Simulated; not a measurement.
**C2HSi (quartet): correlated methods under varied settings**

Aim: run C2HSi (quartet) at one geometry under a spread of methods and options, and see what each costs and gives.

Method: the settings change from run to run; program: unnamed code, Gaussian basis.

24 further runs of the same task are left out: 5 that didn't finish, 19 set aside as unsound or not needed. Runs told in other sessions of the task aren't counted.

**1. The system**

The geometry is a PBE0/def2-TZVP stationary point (not a proven minimum) of the parent state, kept for this charge and spin.

4 atoms, charge 0, spin multiplicity 4.

Atoms are counted from 1 here; the program's logs count them from 0.

Bond lengths: C1–C2 1.222 Å, C1–H4 1.067 Å, C2–Si3 1.799 Å. Angles: C2–C1–H4 180.0°, C1–C2–Si3 180.0°.

**2. BCCD(T)/STO-3G**

Input file in.yaml:

```yaml
crystal:
  periodic: [false, false, false]
  atoms:
    - {symbol: C, position_ang: [0.000000, 0.000000, 0.794175]}
    - {symbol: C, position_ang: [0.000000, 0.000000, -0.427825]}
    - {symbol: Si, position_ang: [0.000000, 0.000000, -2.227125]}
    - {symbol: H, position_ang: [0.000000, 0.000000, 1.860775]}
basis:
  gaussian: {orbitals: STO-3G}
magnetization: {spin_polarized: false, initial_magnetization: 3}
hamiltonian: {xc: {name: PBE0}, pseudopotentials: {relativity: scalar}}
correlation: {method: bccd_t, electrons: all, diis_vectors: 12}
scf: {lower_state_search: off}
```

Launch:

```bash
$ dft run in.yaml --threads 1 --pin off --events-out ev --progress --plain --max-ram 2393MiB
```

Output, cut to the lines that bear on the results:

```text
Functional definition: PBE0
  name "PBE0"
  cite "Adamo & Barone, J. Chem. Phys. 110, 6158 (1999) doi:10.1063/1.478522"
  cite "Perdew, Burke & Ernzerhof, Phys. Rev. Lett. 77, 3865 (1996) doi:10.1103/PhysRevLett.77.3865"
  parent pbe
[...]
240 factors; integrals over basis functions are off by at most 2.7e-5 eV
[...]
mean field -9850.27156100 eV, -361.9908031128 hartree, gradient 3.7e-6 eV, S^2 3.750000; 0 other end points of the search recorded, 0 dependent functions left out
reference -9829.34028962 eV, -361.2215930772 hartree; 15, 12 occupied and 5, 8 virtual orbitals, 240 factors
second order -4.55595732 eV of doubles, -0.22437519 eV of singles
cycle   1  -4.92010515 eV  change   -1.3e-1 eV  update   6.6e-2
[...]
cycle  12  -5.27742416 eV  change   -1.3e-5 eV  update   8.4e-6
perturbative correction -0.04161255 eV, -0.0015292329 hartree
Total energy: -9834.65932632 eV, -361.4170640708 hartree
Relativity: scalar
Checks for a lower state left out: stability, starts, cluster_reference, orbital_swaps, neighbouring_geometries, increment
```

Run time: 0.9 s. Hardware: 1 thread of Arm Neoverse V1, shared host.

From the report: correlation -5.3190 eV; largest double amplitude 0.10.

**3. BCCD(T) on ROHF/cc-pVDZ**

Input file in.yaml:

```yaml
crystal:
  periodic: [false, false, false]
  atoms:
    - {symbol: C, position_ang: [0.000000, 0.000000, 0.794175]}
    - {symbol: C, position_ang: [0.000000, 0.000000, -0.427825]}
    - {symbol: Si, position_ang: [0.000000, 0.000000, -2.227125]}
    - {symbol: H, position_ang: [0.000000, 0.000000, 1.860775]}
basis:
  gaussian: {orbitals: cc-pVDZ, point_charges: [{charge: -1.00, position_ang: [4.146, 0.694, -0.388]}]}
magnetization: {spin_polarized: false, initial_magnetization: 3}
correlation: {method: bccd_t, electrons: outside_noble_gas, diis_vectors: 4}
```

Same command.

Output, cut to the lines that bear on the results:

```text
Functional definition: HF
  name "HF"
  cite "Fock, Z. Phys. 61, 126 (1930) doi:10.1007/BF01340294"
  parent pbe
[...]
495 factors; integrals over basis functions are off by at most 1.3e-3 eV
[...]
mean field -9934.07192204 eV, -365.0704095793 hartree, gradient 1.9e-6 eV, S^2 3.750000; 5 other end points of the search recorded, 0 dependent functions left out
[...]
determinant -9934.07192204 eV, -365.0704095793 hartree, with singles and doubles -9942.54879680 eV, -365.3819289807 hartree
determinant -9932.76802394 eV, -365.0224922078 hartree, with singles and doubles -9941.20933840 eV, -365.3327047926 hartree
determinant -9932.64720920 eV, -365.0180523479 hartree, with singles and doubles -9941.09724341 eV, -365.3285853775 hartree
determinant -9932.53820559 eV, -365.0140465393 hartree, with singles and doubles -9941.61038413 eV, -365.3474429512 hartree
7 core orbitals not correlated: weight in the atoms' cores, before any rotation towards them, 1.000 or more for the frozen orbitals, at most 0.000 for the correlated occupied ones
reference -9934.07192204 eV, -365.0704095793 hartree; 8, 5 occupied and 36, 39 virtual orbitals, 495 factors
second order -7.88676296 eV of doubles, -0.02614535 eV of singles
cycle   1  -8.45508338 eV  change    2.2e-2 eV  update   9.0e-3
[...]
cycle  11  -8.45889618 eV  change    8.7e-6 eV  update   1.0e-5
perturbative correction -0.42173541 eV, -0.0154984904 hartree
Total energy: -9942.95255363 eV, -365.3967667706 hartree
```

It took 6 s on 1 thread of Arm Neoverse V1, shared host.

From the report: correlation -8.8806 eV; largest double amplitude 0.07.

**4. CCSD/6-31G***

Input file in.yaml:

```yaml
crystal:
  periodic: [false, false, false]
  atoms:
    - {symbol: C, position_ang: [0.000000, 0.000000, 0.794175]}
    - {symbol: C, position_ang: [0.000000, 0.000000, -0.427825]}
    - {symbol: Si, position_ang: [0.000000, 0.000000, -2.227125]}
    - {symbol: H, position_ang: [0.000000, 0.000000, 1.860775]}
basis:
  gaussian: {orbitals: "6-31G*"}
magnetization: {spin_polarized: true, initial_magnetization: 3}
hamiltonian: {xc: {name: r2SCAN}}
correlation: {method: ccsd, electrons: outside_noble_gas}
output: {forces: true}
```

The command is unchanged.

Output, cut to the lines that bear on the results:

```text
Functional definition: r2SCAN
  name "r2SCAN"
  cite "Furness, Kaplan, Ning, Perdew & Sun, J. Phys. Chem. Lett. 11, 8208 (2020) doi:10.1021/acs.jpclett.0c02405"
  cite "Furness, Kaplan, Ning, Perdew & Sun, J. Phys. Chem. Lett. 11, 9248 (2020) doi:10.1021/acs.jpclett.0c03077"
  parent r2scan
[...]
485 factors; integrals over basis functions are off by at most 1.1e-3 eV
[...]
mean field -9959.04833922 eV, -365.9882759809 hartree, gradient 5.5e-6 eV, S^2 3.777908; 5 other end points of the search recorded, 0 dependent functions left out
7 core orbitals not correlated: weight in the atoms' cores, before any rotation towards them, 1.000 or more for the frozen orbitals, at most 0.000 for the correlated occupied ones
reference -9933.16782398 eV, -365.0371845883 hartree; 8, 5 occupied and 36, 39 virtual orbitals, 485 factors
second order -8.10440582 eV of doubles, -0.28973642 eV of singles
cycle   1  -8.11735560 eV  change    2.8e-1 eV  update   9.0e-2
[...]
cycle  15  -8.54458030 eV  change    2.9e-7 eV  update   5.9e-7
[...]
Total energy: -9941.71240428 eV, -365.3511921226 hartree
Atom 0 at     0.000000     0.000000     0.794175 Å, force    -0.000000    -0.000000     0.041415 eV/Å
Atom 1 at     0.000000     0.000000    -0.427825 Å, force     0.000000     0.000000    -0.399553 eV/Å
Atom 2 at     0.000000     0.000000    -2.227125 Å, force    -0.000000     0.000000     0.226617 eV/Å
Atom 3 at     0.000000     0.000000     1.860775 Å, force    -0.000000     0.000000     0.131521 eV/Å
Dipole moment:     0.000000    -0.000000    -0.022952 e Å
```

It took 18 s on 1 thread of Arm Neoverse V1, shared host.

From the report: ⟨S²⟩ of the determinant 3.778 (pure quartet: 3.75); correlation -8.5446 eV; T1 0.022; largest double amplitude 0.08. The orbitals are Kohn-Sham ones, so correlation energy and T1 don't compare with those on Hartree-Fock orbitals.

**5. MP2 on ROHF/6-31G***

in.yaml: that of step 4 with these lines changed.

```diff
@@ -9,5 +9,4 @@
   gaussian: {orbitals: "6-31G*"}
-magnetization: {spin_polarized: true, initial_magnetization: 3}
-hamiltonian: {xc: {name: r2SCAN}}
-correlation: {method: ccsd, electrons: outside_noble_gas}
-output: {forces: true}
+magnetization: {spin_polarized: false, initial_magnetization: 3}
+correlation: {method: mp2, electrons: all}
+accuracy: high
```

Launched as before.

Output:

```text
Functional definition: HF
  name "HF"
  cite "Fock, Z. Phys. 61, 126 (1930) doi:10.1007/BF01340294"
  parent pbe
  exchange = exact_x
  correlation = 0
954 factors; integrals over basis functions are off by at most 3.9e-9 eV
mean field evaluation 1: about -9929.7043 eV, gradient 2.2e1 eV
mean field evaluation 2: about -9929.7479 eV, gradient 2.2e1 eV
mean field evaluation 4: about -9933.1031 eV, gradient 4.9e0 eV
mean field evaluation 8: about -9933.5222 eV, gradient 8.1e-1 eV
mean field evaluation 16: about -9933.5283 eV, gradient 2.7e-7 eV
mean field evaluation 32: about -9928.2691 eV, gradient 2.5e1 eV
mean field -9933.52833848 eV, -365.0504332516 hartree, gradient 3.1e-8 eV, S^2 3.750000; 4 other end points of the search recorded, 0 dependent functions left out
mean field evaluation 64: about -9932.3923 eV, gradient 3.1e-3 eV
reference -9933.52833848 eV, -365.0504332516 hartree; 15, 12 occupied and 36, 39 virtual orbitals, 954 factors
second order -8.26193102 eV of doubles, -0.02942338 eV of singles
Total energy: -9941.81969288 eV, -365.3551349058 hartree
```

Run time: 1.5 s. Hardware: 1 thread of Arm Neoverse V1, shared host.

**6. CCSD on UHF/cc-pVDZ**

in.yaml: that of step 5 with these lines changed.

```diff
@@ -8,5 +8,5 @@
 basis:
-  gaussian: {orbitals: "6-31G*"}
-magnetization: {spin_polarized: false, initial_magnetization: 3}
-correlation: {method: mp2, electrons: all}
-accuracy: high
+  gaussian: {orbitals: cc-pVDZ, point_charges: [{charge: -0.50, position_ang: [4.884, -0.142, 0.259]}]}
+magnetization: {spin_polarized: true, initial_magnetization: 3}
+correlation: {method: ccsd, electrons: valence}
+output: {forces: true}
```

The command is unchanged.

Output, cut to the lines that bear on the results:

```text
Functional definition: HF
  name "HF"
  cite "Fock, Z. Phys. 61, 126 (1930) doi:10.1007/BF01340294"
  parent pbe
[...]
495 factors; integrals over basis functions are off by at most 1.3e-3 eV
[...]
mean field -9934.31329449 eV, -365.0792798532 hartree, gradient 2.3e-6 eV, S^2 3.968793; 6 other end points of the search recorded, 0 dependent functions left out
determinant -9934.31329449 eV, -365.0792798532 hartree, with singles and doubles -9942.58452254 eV, -365.3832418773 hartree
determinant -9933.03876384 eV, -365.0324417158 hartree, with singles and doubles -9941.12917698 eV, -365.3297589147 hartree
determinant -9933.00002474 eV, -365.0310180799 hartree, with singles and doubles -9941.09265890 eV, -365.3284169000 hartree
7 core orbitals not correlated: weight in the atoms' cores, before any rotation towards them, 1.000 or more for the frozen orbitals, at most 0.000 for the correlated occupied ones
reference -9934.31329449 eV, -365.0792798532 hartree; 8, 5 occupied and 36, 39 virtual orbitals, 495 factors
second order -7.31166594 eV of doubles, -0.00000000 eV of singles
cycle   1  -8.27151854 eV  change   -2.9e-4 eV  update   2.0e-3
[...]
cycle  12  -8.27284700 eV  change    2.0e-6 eV  update   1.0e-6
[...]
Total energy: -9942.58614149 eV, -365.3833013729 hartree
Atom 0 at     0.000000     0.000000     0.794175 Å, force    -0.039085     0.001136     0.821051 eV/Å
Atom 1 at     0.000000     0.000000    -0.427825 Å, force    -0.051733     0.001504    -1.142377 eV/Å
Atom 2 at     0.000000     0.000000    -2.227125 Å, force     0.025921    -0.000754    -0.137186 eV/Å
Atom 3 at     0.000000     0.000000     1.860775 Å, force     0.048246    -0.001403     0.452892 eV/Å
Dipole moment:     0.059545    -0.001731     0.000304 e Å
```

Run time: 8 s. Hardware: 1 thread of Arm Neoverse V1, shared host.

From the report: ⟨S²⟩ of the determinant 3.969 (pure quartet: 3.75); correlation -8.2728 eV; T1 0.046; largest double amplitude 0.08.

**7. CCSD on UHF/def2-SVP**

in.yaml: that of step 6 with these lines changed.

```diff
@@ -8,5 +8,4 @@
 basis:
-  gaussian: {orbitals: cc-pVDZ, point_charges: [{charge: -0.50, position_ang: [4.884, -0.142, 0.259]}]}
+  gaussian: {orbitals: def2-SVP}
 magnetization: {spin_polarized: true, initial_magnetization: 3}
 correlation: {method: ccsd, electrons: valence}
-output: {forces: true}
```

Launched as before.

Output, cut to the lines that bear on the results:

```text
Functional definition: HF
  name "HF"
  cite "Fock, Z. Phys. 61, 126 (1930) doi:10.1007/BF01340294"
  parent pbe
[...]
509 factors; integrals over basis functions are off by at most 1.3e-3 eV
[...]
mean field -9930.11910285 eV, -364.9251461531 hartree, gradient 5.6e-6 eV, S^2 3.967205; 2 other end points of the search recorded, 0 dependent functions left out
determinant -9930.11910285 eV, -364.9251461531 hartree, with singles and doubles -9938.30715188 eV, -365.2260514052 hartree
determinant -9928.60625525 eV, -364.8695500293 hartree, with singles and doubles -9936.64148203 eV, -365.1648391671 hartree
7 core orbitals not correlated: weight in the atoms' cores, before any rotation towards them, 1.000 or more for the frozen orbitals, at most 0.000 for the correlated occupied ones
reference -9930.11910285 eV, -364.9251461531 hartree; 8, 5 occupied and 36, 39 virtual orbitals, 509 factors
second order -7.24657043 eV of doubles, -0.00000000 eV of singles
cycle   1  -8.18837638 eV  change   -3.3e-4 eV  update   1.9e-3
[...]
cycle   7  -8.18964174 eV  change    6.3e-7 eV  update   1.4e-5
Total energy: -9938.30874458 eV, -365.2261099358 hartree
```

It took 3.4 s on 1 thread of Arm Neoverse V1, shared host.

From the report: ⟨S²⟩ of the determinant 3.967 (pure quartet: 3.75); correlation -8.1896 eV; T1 0.046; largest double amplitude 0.08.

**8. CCSD on ROHF/6-31G**

in.yaml: that of step 7 with these lines changed.

```diff
@@ -8,4 +8,6 @@
 basis:
-  gaussian: {orbitals: def2-SVP}
-magnetization: {spin_polarized: true, initial_magnetization: 3}
-correlation: {method: ccsd, electrons: valence}
+  gaussian: {orbitals: 6-31G}
+magnetization: {spin_polarized: false, initial_magnetization: 3}
+correlation: {method: ccsd, electrons: all, diis_vectors: 2}
+scf: {lower_state_search: off}
+output: {forces: true}
```

Launched as before.

Output, cut to the lines that bear on the results:

```text
Functional definition: HF
  name "HF"
  cite "Fock, Z. Phys. 61, 126 (1930) doi:10.1007/BF01340294"
  parent pbe
[...]
426 factors; integrals over basis functions are off by at most 2.3e-4 eV
[...]
mean field -9932.46659514 eV, -365.0114149038 hartree, gradient 2.5e-6 eV, S^2 3.750000; 0 other end points of the search recorded, 0 dependent functions left out
reference -9932.46659514 eV, -365.0114149038 hartree; 15, 12 occupied and 18, 21 virtual orbitals, 426 factors
second order -5.53512351 eV of doubles, -0.02909760 eV of singles
cycle   1  -5.59237358 eV  change   -2.7e-2 eV  update   7.9e-2
[...]
cycle  18  -5.99703561 eV  change    3.5e-7 eV  update   2.4e-6
[...]
Total energy: -9938.46363075 eV, -365.2318018975 hartree
Atom 0 at     0.000000     0.000000     0.794175 Å, force    -0.000000    -0.000000     1.334048 eV/Å
Atom 1 at     0.000000     0.000000    -0.427825 Å, force     0.000000    -0.000000    -0.691215 eV/Å
Atom 2 at     0.000000     0.000000    -2.227125 Å, force    -0.000000    -0.000000    -0.941687 eV/Å
Atom 3 at     0.000000     0.000000     1.860775 Å, force     0.000000     0.000000     0.298854 eV/Å
Dipole moment:     0.000000    -0.000000    -0.066415 e Å
Checks for a lower state left out: starts, cluster_reference, orbital_swaps, neighbouring_geometries, increment
```

Run time: 3.4 s. Hardware: 1 thread of Arm Neoverse V1, shared host.

From the report: correlation -5.9970 eV; T1 0.017; largest double amplitude 0.08.

**9. CCSD(T) on UHF/STO-3G**

Input file in.yaml:

```yaml
crystal:
  periodic: [false, false, false]
  atoms:
    - {symbol: C, position_ang: [0.000000, 0.000000, 0.794175]}
    - {symbol: C, position_ang: [0.000000, 0.000000, -0.427825]}
    - {symbol: Si, position_ang: [0.000000, 0.000000, -2.227125]}
    - {symbol: H, position_ang: [0.000000, 0.000000, 1.860775]}
basis:
  gaussian: {orbitals: STO-3G}
magnetization: {spin_polarized: true, initial_magnetization: 3}
hamiltonian: {pseudopotentials: {relativity: none}}
correlation: {method: ccsd_t, electrons: outside_noble_gas}
```

Same command.

Output, cut to the lines that bear on the results:

```text
Functional definition: HF
  name "HF"
  cite "Fock, Z. Phys. 61, 126 (1930) doi:10.1007/BF01340294"
  parent pbe
[...]
240 factors; integrals over basis functions are off by at most 2.7e-5 eV
[...]
mean field -9816.84300770 eV, -360.7623264378 hartree, gradient 2.7e-6 eV, S^2 4.117200; 4 other end points of the search recorded, 0 dependent functions left out
determinant -9816.84300770 eV, -360.7623264378 hartree, with singles and doubles -9821.35384249 eV, -360.9280965588 hartree
determinant -9814.31020645 eV, -360.6692477086 hartree, with singles and doubles -9818.19096764 eV, -360.8118630519 hartree
7 core orbitals not correlated: weight in the atoms' cores, before any rotation towards them, 1.000 or more for the frozen orbitals, at most 0.000 for the correlated occupied ones
reference -9816.84300770 eV, -360.7623264378 hartree; 8, 5 occupied and 5, 8 virtual orbitals, 240 factors
second order -3.17879918 eV of doubles, -0.00000000 eV of singles
cycle   1  -4.50924911 eV  change    1.6e-3 eV  update   1.4e-3
[...]
cycle   8  -4.50983271 eV  change   -1.2e-5 eV  update   2.8e-6
perturbative correction -0.03494412 eV, -0.0012841729 hartree
Total energy: -9821.38778453 eV, -360.9293439058 hartree
```

It took 0.57 s on 1 thread of Arm Neoverse V1, shared host.

From the report: ⟨S²⟩ of the determinant 4.117 (pure quartet: 3.75); correlation -4.5448 eV; T1 0.058; largest double amplitude 0.12.

**10. CCSD(T) on UHF/cc-pVDZ**

in.yaml: that of step 9 with these lines changed.

```diff
@@ -8,5 +8,5 @@
 basis:
-  gaussian: {orbitals: STO-3G}
+  gaussian: {orbitals: cc-pVDZ}
 magnetization: {spin_polarized: true, initial_magnetization: 3}
-hamiltonian: {pseudopotentials: {relativity: none}}
 correlation: {method: ccsd_t, electrons: outside_noble_gas}
+accuracy: high
```

Launched as before.

Output, cut to the lines that bear on the results:

```text
Functional definition: HF
  name "HF"
  cite "Fock, Z. Phys. 61, 126 (1930) doi:10.1007/BF01340294"
  parent pbe
[...]
1004 factors; integrals over basis functions are off by at most 2.9e-9 eV
[...]
mean field -9934.35483021 eV, -365.0808062626 hartree, gradient 1.8e-8 eV, S^2 3.965689; 2 other end points of the search recorded, 0 dependent functions left out
determinant -9934.35483021 eV, -365.0808062626 hartree, with singles and doubles -9942.62148801 eV, -365.3846003336 hartree
determinant -9932.97770245 eV, -365.0301977508 hartree, with singles and doubles -9941.07437730 eV, -365.3277450634 hartree
7 core orbitals not correlated: weight in the atoms' cores, before any rotation towards them, 1.000 or more for the frozen orbitals, at most 0.000 for the correlated occupied ones
reference -9934.35483021 eV, -365.0808062626 hartree; 8, 5 occupied and 36, 39 virtual orbitals, 1004 factors
second order -7.31339546 eV of doubles, -0.00000000 eV of singles
cycle   1  -8.26692860 eV  change   -2.7e-4 eV  update   1.9e-3
[...]
cycle  21  -8.26819244 eV  change   8.2e-10 eV  update  4.9e-10
perturbative correction -0.38133894 eV, -0.0140139477 hartree
Total energy: -9943.00436159 eV, -365.3986706780 hartree
```

It took 7 s on 1 thread of Arm Neoverse V1, shared host.

From the report: ⟨S²⟩ of the determinant 3.966 (pure quartet: 3.75); correlation -8.6495 eV; T1 0.045; largest double amplitude 0.08.

**11. The runs in one table**

Where basis and cores are those of an earlier UCCSDT(Q)/cc-pVDZ run (-9943.0806 eV), and the records show the same count of frozen orbitals and kind of state, the miss against it is given; a blank cell means that this couldn't be shown.

```
                                            level         correlated  functions  energy (eV)  from UCCSDT(Q) (meV)    time
BCCD(T)/STO-3G (on PBE0 orbitals, relativity set)                all         20   -9834.6593                         0.9 s
  BCCD(T) on ROHF/cc-pVDZ (beside a point charge)  outside noble gas         51   -9942.9526                           6 s
                 CCSD/6-31G* (on r2SCAN orbitals)  outside noble gas         51   -9941.7124                          18 s
                               MP2 on ROHF/6-31G*                all         51   -9941.8197                         1.5 s
      CCSD on UHF/cc-pVDZ (beside a point charge)            valence         51   -9942.5861                           8 s
                             CCSD on UHF/def2-SVP            valence         51   -9938.3087                         3.4 s
                               CCSD on ROHF/6-31G                all         33   -9938.4636                         3.4 s
                            CCSD(T) on UHF/STO-3G  outside noble gas         20   -9821.3878                        0.57 s
                           CCSD(T) on UHF/cc-pVDZ  outside noble gas         51   -9943.0044                  76.2     7 s
```

**12. Results**

```
quantity                                   value
    runs                                       9
quickest           CCSD(T) on UHF/STO-3G, 0.57 s
 slowest  CCSD/6-31G* (on r2SCAN orbitals), 18 s
```

Total energies in different bases, with other cores or another treatment of relativity can't be set against each other. CCSD/6-31G* (on r2SCAN orbitals) took 31 times as long as CCSD(T) on UHF/STO-3G; the jobs differ in more than the method.
